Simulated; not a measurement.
**Property card for IrO$_{2}$**

IrO2:
```
IrO2
1.0
    4.52828     0.00000     0.00000
    0.00000     4.52828     0.00000
    0.00000     0.00000     3.18076
Ir O
2 4
Direct
  0.00000   0.00000   0.00000
  0.50000   0.50000   0.50000
  0.30856   0.30856   0.00000
  0.19144   0.80856   0.50000
  0.69144   0.69144   0.00000
  0.80856   0.19144   0.50000
```

Space group P4_2/mnm (No. 136), rutile; conventional cell a = b = 4.528 Å, c = 3.181 Å, α = β = γ = 90.00°.

Method: the unnamed program at the PBE level (PAW). The cell and atoms are relaxed at this level. Other levels are named where they apply.

### Cell and energy

| Property | Result |
|---|---|
| Volume per atom | 10.87 Å³ |
| Density | 11.42 g/cm³ |
| Formation energy from the elements (no fitted shifts) | -0.78 eV/atom |

### Electronic structure

| Property | Result |
|---|---|
| Electronic character | metallic (no gap) |
| Density of states at the Fermi level | 0.51 states/eV per atom (mean over ±0.08 eV) |
| Gap with spin–orbit coupling | none (metallic) |

### Mechanics

| Quantity | Result |
|---|---|
| Bulk modulus (Birch–Murnaghan fit) | 261 GPa |
| Pressure derivative B′ | 4.7 |
| Elastic constants (relaxed ions, GPa) | C11 = 308, C12 = 248, C13 = 189, C33 = 605, C44 = 109, C66 = 210 |
| Mechanical stability | stable (all eigenvalues of C positive) |
| Hill bulk and shear moduli | 269 and 103 GPa |
| Young's modulus | 273 GPa |
| Poisson's ratio | 0.33 |
| Debye temperature from the elastic constants | 452 K |

### Phonons

| Property | Result |
|---|---|
| Highest zone-centre frequency | 710 cm^-1 |
| Zone-centre stability | no imaginary mode at Γ |

### Charges

| Property | Result |
|---|---|
| Bader charges | Ir +1.75, O -0.88 e |

Measured values beside these (the calculation is for a static lattice, so differences also hold thermal and zero-point effects unless the basis says static lattice):

```tsv
quantity	measured	PBE	basis and source
a (Å)	4.505	4.528	room temperature; as given in Zenji Hiroi, Progress in Solid State Chemistry (2015), arXiv:1503.02262
c (Å)	3.159	3.181	room temperature; as given in Zenji Hiroi, Progress in Solid State Chemistry (2015), arXiv:1503.02262
ΔH_f (eV/atom)	-0.84	-0.78	room temperature; 298 K; sources disagree; as given in arXiv:1811.08952
```

The cell was relaxed with PBE under the symmetry of its start. The run is not spin-polarised. As this level gives no gap, shear constants depend on the k-mesh and smearing (Fermi–Dirac, 0.1 eV here). As this level gives no gap, phonon frequencies hold no LO–TO term and depend on the k-mesh and smearing (Fermi–Dirac, 0.1 eV here). The references are the lowest solids computed at this level, not always the standard phases (solids in place of the gases). Spin–orbit coupling is left out wherever it is not named.

Potentials: the later of the program's two PAW sets.
